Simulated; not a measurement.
C: computed property card

C:
```cif
data_C4
_chemical_formula_sum 'C4'
_space_group_name_H-M_alt 'P63/mmc'
_space_group_IT_number 194
_space_group_name_Hall '-P 6c 2c'
_cell_length_a 2.45877
_cell_length_b 2.45877
_cell_length_c 7.31556
_cell_angle_alpha 90.000
_cell_angle_beta 90.000
_cell_angle_gamma 120.000
loop_
_atom_site_label
_atom_site_type_symbol
_atom_site_symmetry_multiplicity
_atom_site_Wyckoff_symbol
_atom_site_fract_x
_atom_site_fract_y
_atom_site_fract_z
_atom_site_occupancy
C1 C 2 b 0.00000 0.00000 0.25000 1
C2 C 2 c 0.33333 0.66667 0.25000 1
```

Space group P6_3/mmc (No. 194), graphite; conventional cell a = b = 2.4588 Å, c = 7.3156 Å, α = β = 90.00°, γ = 120.00°.

Method: the unnamed program at the PBEsol level (PAW). Geometry: relaxed at this level of theory. Other levels are named where they apply.

Cell and energy:

```json
{
  "volume_per_atom": "9.58 Å³",
  "density": "2.08 g/cm³"
}
```

Electronic structure:

```json
{
 "electronic_character": "no gap, with almost no states at the Fermi level (zero-gap or semimetallic)",
 "Density of states at the Fermi level": "0.00 states/eV per atom (mean over ±0.08 eV)"
}
```

Measured values beside these (the calculation is for a static lattice, so differences also hold thermal and zero-point effects unless the basis says static lattice):

| quantity | measured | PBEsol | basis and source |
|---|---|---|---|
| c (Å) | 6.670 | 7.316 | 0 K or low temperature; as given in Kristian Berland, Øyvind Borck, Per Hyldgaard, Computer Physics Communications (2010), arXiv:1007.3305 |

Symmetry was held in the PBEsol relaxation. A crystal of weakly bound layers computed without a dispersion correction: the cell and the soft elastic constants depend strongly on that.

Potentials: the later of the program's two PAW sets.
